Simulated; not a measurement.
# AlH₄ (doublet): correlated methods under varied settings at distance Al1–H4 along a hydrogen transfer = 1.586 Å

Aim: run AlH₄ (doublet) at one geometry under a spread of methods and options, and see what each costs and gives.

The runs use an electronic-structure code, Gaussian basis; the settings change from run to run.

10 further runs of the same task are left out: 1 for a mislabelled method, 7 that didn't finish, 2 set aside as unsound or not needed.

## Step 1: The system

The geometry derives from fragments relaxed apart (PBE0/def2-TZVP) and kept rigid, so it is no stationary point. A hydrogen atom is moved between rigid fragments.

5 atoms, charge 0, spin multiplicity 2.

Atoms are counted from 1 here; the program's logs count them from 0.

Bond lengths: Al1–H2 1.586 Å, Al1–H3 1.586 Å, Al1–H4 1.586 Å. Angles: H2–Al1–H3 120.0°, H2–Al1–H4 120.0°, H3–Al1–H4 120.0°.

## Step 2: CCSD on ROHF/6-31G

File in.yaml:

```yaml
crystal:
  periodic: [false, false, false]
  atoms:
    - {symbol: Al, position_ang: [-0.085736, 0.000000, 0.000000]}
    - {symbol: H, position_ang: [-0.878659, 1.373384, 0.000000]}
    - {symbol: H, position_ang: [-0.878659, -1.373384, 0.000000]}
    - {symbol: H, position_ang: [1.500112, 0.000000, 0.000000]}
    - {symbol: H, position_ang: [2.552264, 0.000000, 0.000000]}
basis:
  gaussian: {orbitals: 6-31G}
magnetization: {spin_polarized: false, initial_magnetization: 1}
correlation: {method: ccsd, electrons: valence, diis_vectors: 4}
```

The run is started by

```sh
$ dft run in.yaml --threads 1 --pin off --events-out ev --progress --plain --max-ram 2393MiB
```

Standard output:

```text
Functional definition: HF
  name "HF"
  cite "Fock, Z. Phys. 61, 126 (1930) doi:10.1007/BF01340294"
  parent pbe
  exchange = exact_x
  correlation = 0
266 factors; integrals over basis functions are off by at most 6.0e-4 eV
mean field evaluation 1: about -6640.5143 eV, gradient 6.7e0 eV
mean field evaluation 2: about -6640.5180 eV, gradient 6.7e0 eV
mean field evaluation 4: about -6641.1289 eV, gradient 9.2e-1 eV
mean field evaluation 8: about -6641.1606 eV, gradient 8.4e-4 eV
mean field evaluation 16: about -6641.1546 eV, gradient 1.3e-1 eV
mean field evaluation 32: about -6639.2606 eV, gradient 1.6e-3 eV
mean field -6641.16055488 eV, -244.0581488514 hartree, gradient 2.9e-6 eV, S^2 0.750000; 1 other end points of the search recorded, 0 dependent functions left out
determinant -6641.16055488 eV, -244.0581488514 hartree, with singles and doubles -6643.05915398 eV, -244.1279210816 hartree
determinant -6639.26061856 eV, -243.9883274795 hartree, with singles and doubles -6641.64216589 eV, -244.0758477296 hartree
5 core orbitals not correlated: weight in the atoms' cores, before any rotation towards them, 1.000 or more for the frozen orbitals, at most 0.000 for the correlated occupied ones
reference -6641.16055488 eV, -244.0581488514 hartree; 4, 3 occupied and 12, 13 virtual orbitals, 266 factors
second order -1.26200453 eV of doubles, -0.07265431 eV of singles
cycle   1  -1.89874431 eV  change   -1.5e-4 eV  update   3.1e-4
cycle   2  -1.89885067 eV  change   -1.1e-4 eV  update   1.8e-4
cycle   3  -1.89885976 eV  change   -9.1e-6 eV  update   6.5e-5
cycle   4  -1.89885559 eV  change    4.2e-6 eV  update   3.2e-5
cycle   5  -1.89887415 eV  change   -1.9e-5 eV  update   9.7e-6
cycle   6  -1.89888587 eV  change   -1.2e-5 eV  update   3.4e-6
cycle   7  -1.89888821 eV  change   -2.3e-6 eV  update   1.2e-6
Total energy: -6643.05944308 eV, -244.1279317058 hartree
```

Wall time 0.33 s (1 thread of Arm Neoverse V1, shared host).

From the report: correlation -1.8989 eV; T1 0.027; largest double amplitude 0.04.

## Step 3: NEVPT2(5,3)/6-31G

in.yaml: that of step 2 with these lines changed.

```diff
@@ -11,2 +11,3 @@
 magnetization: {spin_polarized: false, initial_magnetization: 1}
-correlation: {method: ccsd, electrons: valence, diis_vectors: 4}
+correlation: {method: sc_nevpt2, electrons: all, active_space: {window: {electrons: 5, orbitals: 3}, states: [{multiplicity: 2, weights: [1, 0.5, 0.5]}]}}
+accuracy: high
```

The command is unchanged.

Standard output:

```text
Functional definition: HF
  name "HF"
  cite "Fock, Z. Phys. 61, 126 (1930) doi:10.1007/BF01340294"
  parent pbe
  exchange = exact_x
  correlation = 0
469 factors; integrals over basis functions are off by at most 3.1e-9 eV
mean field evaluation 1: about -6640.5138 eV, gradient 6.7e0 eV
mean field evaluation 2: about -6640.5179 eV, gradient 6.7e0 eV
mean field evaluation 4: about -6641.1290 eV, gradient 9.2e-1 eV
mean field evaluation 8: about -6641.1607 eV, gradient 8.4e-4 eV
mean field -6641.16066783 eV, -244.0581530024 hartree, gradient 2.9e-8 eV, S^2 0.750000; 0 other end points of the search recorded, 0 dependent functions left out
reference -6641.16066783 eV, -244.0581530024 hartree; 9, 8 occupied and 12, 13 virtual orbitals, 469 factors
state -6640.89962348 eV, -244.0485597996 hartree
state -6632.98529011 eV, -243.7577134125 hartree
state -6632.44951564 eV, -243.7380240641 hartree
state -6640.89962348 eV, -244.0485597996 hartree; corrected -6642.45067260 eV, -244.1055598032 hartree
state -6632.98529011 eV, -243.7577134125 hartree; corrected -6635.47549700 eV, -243.8492268279 hartree
state -6632.44951564 eV, -243.7380240641 hartree; corrected -6634.63557628 eV, -243.8183603106 hartree
Total energy: -6638.75310462 eV, -243.9696766862 hartree
```

It took 0.27 s on 1 thread of Arm Neoverse V1, shared host.

From the report: 2 determinants; active occupations (of the averaged states) 1.75, 1.75, 1.50.

## Step 4: CASCI(5,5)/6-31G

in.yaml: that of step 3 with these lines changed.

```diff
@@ -11,3 +11,3 @@
 magnetization: {spin_polarized: false, initial_magnetization: 1}
-correlation: {method: sc_nevpt2, electrons: all, active_space: {window: {electrons: 5, orbitals: 3}, states: [{multiplicity: 2, weights: [1, 0.5, 0.5]}]}}
-accuracy: high
+correlation: {active_space: {window: {electrons: 5, orbitals: 5}, fixed_orbitals: true}}
+output: {forces: true}
```

Launched as before.

Standard output:

```text
Functional definition: HF
  name "HF"
  cite "Fock, Z. Phys. 61, 126 (1930) doi:10.1007/BF01340294"
  parent pbe
  exchange = exact_x
  correlation = 0
266 factors; integrals over basis functions are off by at most 6.0e-4 eV
mean field evaluation 1: about -6640.5143 eV, gradient 6.7e0 eV
mean field evaluation 2: about -6640.5180 eV, gradient 6.7e0 eV
mean field evaluation 4: about -6641.1289 eV, gradient 9.2e-1 eV
mean field evaluation 8: about -6641.1606 eV, gradient 8.4e-4 eV
mean field -6641.16055488 eV, -244.0581488514 hartree, gradient 2.9e-6 eV, S^2 0.750000; 0 other end points of the search recorded, 0 dependent functions left out
reference -6641.16055488 eV, -244.0581488514 hartree; 9, 8 occupied and 12, 13 virtual orbitals, 266 factors
state -6641.18182341 eV, -244.0589304556 hartree
the calculation of the forces begins
Total energy: -6641.18182341 eV, -244.0589304556 hartree
Atom 0 at    -0.085736     0.000000     0.000000 Å, force    -1.466821     0.000000    -0.000000 eV/Å
Atom 1 at    -0.878659     1.373384     0.000000 Å, force    -0.169064     0.232097    -0.000000 eV/Å
Atom 2 at    -0.878659    -1.373384     0.000000 Å, force    -0.169064    -0.232097    -0.000000 eV/Å
Atom 3 at     1.500112     0.000000     0.000000 Å, force     0.704056    -0.000000     0.000000 eV/Å
Atom 4 at     2.552264     0.000000     0.000000 Å, force     1.100892    -0.000000    -0.000000 eV/Å
Dipole moment:    -0.084646     0.000000    -0.000000 e Å
```

It took 0.18 s on 1 thread of Arm Neoverse V1, shared host.

From the report: 24 determinants; active occupations 2.00, 2.00, 1.00, 0.00, 0.00.

## Step 5: CISD/6-31G

in.yaml: that of step 4 with these lines changed.

```diff
@@ -11,3 +11,4 @@
 magnetization: {spin_polarized: false, initial_magnetization: 1}
-correlation: {active_space: {window: {electrons: 5, orbitals: 5}, fixed_orbitals: true}}
+hamiltonian: {pseudopotentials: {relativity: scalar}}
+correlation: {active_space: {ras: {orbitals: [8, 1, 12], electrons: 17, max_holes: 2, max_particles: 2}, fixed_orbitals: true}}
 output: {forces: true}
```

Same command.

Standard output:

```text
Functional definition: HF
  name "HF"
  cite "Fock, Z. Phys. 61, 126 (1930) doi:10.1007/BF01340294"
  parent pbe
  exchange = exact_x
  correlation = 0
266 factors; integrals over basis functions are off by at most 6.0e-4 eV
mean field evaluation 1: about -6651.3005 eV, gradient 6.7e0 eV
mean field evaluation 2: about -6651.3042 eV, gradient 6.7e0 eV
mean field evaluation 4: about -6651.9138 eV, gradient 9.2e-1 eV
mean field evaluation 8: about -6651.9459 eV, gradient 1.1e-3 eV
mean field -6651.94585263 eV, -244.4545012333 hartree, gradient 2.0e-6 eV, S^2 0.750000; 0 other end points of the search recorded, 0 dependent functions left out
reference -6651.94585263 eV, -244.4545012333 hartree; 9, 8 occupied and 12, 13 virtual orbitals, 266 factors
state -6653.87250148 eV, -244.5253042728 hartree
the calculation of the forces begins
Total energy: -6653.87250148 eV, -244.5253042728 hartree
Relativity: scalar
Atom 0 at    -0.085736     0.000000     0.000000 Å, force    -1.667308     0.000000    -0.000000 eV/Å
Atom 1 at    -0.878659     1.373384     0.000000 Å, force    -0.325299     0.471544    -0.000000 eV/Å
Atom 2 at    -0.878659    -1.373384     0.000000 Å, force    -0.325299    -0.471544     0.000000 eV/Å
Atom 3 at     1.500112     0.000000     0.000000 Å, force     1.756843    -0.000000     0.000000 eV/Å
Atom 4 at     2.552264     0.000000     0.000000 Å, force     0.561062    -0.000000    -0.000000 eV/Å
Dipole moment:    -0.061831    -0.000000    -0.000000 e Å
```

It took 1.4 s on 1 thread of Arm Neoverse V1, shared host.

From the report: 7,914 determinants.

## Step 6: The runs in one table

Where basis and cores are those of an earlier FCI/6-31G run (-6643.0938 eV), and the state is the same kind, the miss against it is given.

```tsv
level	correlated	functions	energy (eV)	from FCI (meV)	time
CCSD on ROHF/6-31G	valence	21	-6643.0594	34.4	0.33 s
NEVPT2(5,3)/6-31G (mean of several states)	all	21	-6638.7531		0.27 s
CASCI(5,5)/6-31G		21	-6641.1818	1912.0	0.18 s
CISD/6-31G (relativity set)	all	21	-6653.8725		1.4 s
```

## Step 7: Summary of results

```
quantity                               value
    runs                                   4
quickest            CASCI(5,5)/6-31G, 0.18 s
 slowest  CISD/6-31G (relativity set), 1.4 s
```

Total energies in different bases, with other cores or another treatment of relativity can't be set against each other. CISD/6-31G (relativity set) took 8 times as long as CASCI(5,5)/6-31G; the jobs differ in more than the method. Hartree-Fock, CASSCF and CASCI lack dynamic correlation by design.
